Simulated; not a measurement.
According to the unnamed program at the r²SCAN+D4 level (PAW), Ta in the bcc (W type) structure (Im-3m) relaxes to a = 3.301 Å.

Electronic character: metallic (no gap).

The bulk modulus is 204 GPa. The relaxed-ion elastic constants in GPa are C11 = 278, C12 = 167, C44 = 75.3. The elastic constants imply a Debye temperature near 255 K.

Measured, for comparison: a (Å) 3.299 [static lattice; 0 K; as given in Daniel Mejia-Rodriguez, S. B. Trickey, Physical review. B. (2018), arXiv:1807.09216] against 3.301; B₀ (GPa) 198 [static lattice; 0 K; as given in H. Levämäki, M. P. J. Punkkinen, K. Kokko et al., Physical Review B (2014), arXiv:1402.3671] against 204; C11 (GPa) 266 [0 K or low temperature; 0 K; as given in Rui Wang, Xiaoxiao Ma, Linfeng Zhang et al., Physical Review Materials (2022), arXiv:2209.12322] against 278. The calculation is for a static lattice.

The cell was relaxed with r²SCAN+D4 under the symmetry of its start. No spin polarisation was allowed. The pairwise dispersion correction was not fitted to metals. As this level gives no gap, shear constants depend on the k-mesh and smearing (Fermi–Dirac, 0.1 eV here). Spin–orbit coupling is left out wherever it is not named.

Potentials: the later of the program's two PAW sets.
